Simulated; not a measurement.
# Property card for MoSe2

MoSe$_{2}$:
```
CELL_PARAMETERS angstrom
      3.24836     0.00000     0.00000
     -1.62418     2.81316     0.00000
      0.00000     0.00000    12.74184
ATOMIC_POSITIONS crystal
  Mo 0.33333 0.66667 0.25000
  Mo 0.66667 0.33333 0.75000
  Se 0.33333 0.66667 0.61993
  Se 0.66667 0.33333 0.11993
  Se 0.66667 0.33333 0.38007
  Se 0.33333 0.66667 0.88007
```

Space group P6_3/mmc (No. 194); conventional cell a = b = 3.2484 Å, c = 12.7418 Å, α = β = 90.00°, γ = 120.00°.

Method: LDA in a plane-wave PAW code. Geometry: relaxed at this level of theory. Other levels are named where they apply.

Cell and energy:

```
Property                                                      Result
-----------------------------------------------------  -------------
Volume per atom                                             19.41 Å³
Density                                                   7.24 g/cm³
Formation energy from the elements (no fitted shifts)  -0.73 eV/atom
```

Electronic structure:

```
Property                                                                                           Value
----------------------------------------  --------------------------------------------------------------
Band gap                                                                              0.72 eV (indirect)
Valence-band maximum                                                                                at Γ
Conduction-band minimum                   on the K–Γ line, 45 % of the way from K (6 equivalent valleys)
Smallest direct gap on the standard path                                                         1.52 eV
Electron effective mass                                           0.44, 0.44, 0.64 mₑ (principal values)
Hole effective mass                                                0.79, 0.79, 1.4 mₑ (principal values)
```

Mechanics:

```
Quantity                                                                                         Result
--------------------------------------------  ---------------------------------------------------------
Bulk modulus (Birch–Murnaghan fit)                                                             40.0 GPa
Pressure derivative B′                                                                             14.0
Elastic constants (relaxed ions, GPa)         C11 = 196, C12 = 44.9, C13 = 13.2, C33 = 52.5, C44 = 20.6
Mechanical stability                                             stable (all eigenvalues of C positive)
Hill bulk and shear moduli                                                            53.5 and 40.2 GPa
Young's modulus                                                                                96.4 GPa
Poisson's ratio                                                                                    0.20
Debye temperature from the elastic constants                                                      288 K
```

Dielectric response:

```
Quantity                                                                     Result
--------------------------------------------------------  -------------------------
Electronic dielectric constant ε∞ (DFPT)                  16.8 (xx = yy), 8.80 (zz)
Static dielectric constant ε0 (ions relaxed, cell fixed)  17.3 (xx = yy), 8.96 (zz)
Born charges (a third of the trace)                            Mo -1.64, Se +0.82 e
```

Phonons:

```
Item                                                                       Value
--------------------------------------------------  ----------------------------
Highest zone-centre frequency (without LO–TO term)                      357 cm⁻¹
Zone-centre stability                                     no imaginary mode at Γ
Dynamical stability on the path                     stable (no imaginary branch)
Zero-point energy                                                  38.4 meV/atom
Vibrational entropy at 300 K                             28.7 J/(K·mol of atoms)
```

Measured values beside these (the calculation is for a static lattice, so differences also hold thermal and zero-point effects unless the basis says static lattice):

```tsv
quantity	measured	LDA	basis and source
gap (eV)	1.09	0.72 (no spin–orbit coupling)	bulk 2H; room temperature; as given in Carlos M. O. Bastos, Rafael Besse, Juarez L. F. Da Silva et al., Physical Review Materials (2019), arXiv:1903.08112
a (Å)	3.289	3.248	room temperature; 300 K; as given in arXiv:1605.07067
c (Å)	12.927	12.742	room temperature; 300 K; as given in arXiv:1605.07067
```

The cell was relaxed with LDA under the symmetry of its start. No spin polarisation was allowed. A crystal of weakly bound layers computed without a dispersion correction: the cell and the soft elastic constants depend strongly on that. The references are the lowest solids computed at this level, not always the standard phases. Spin–orbit coupling is left out wherever it is not named.

Potentials: the later of the program's two PAW sets.
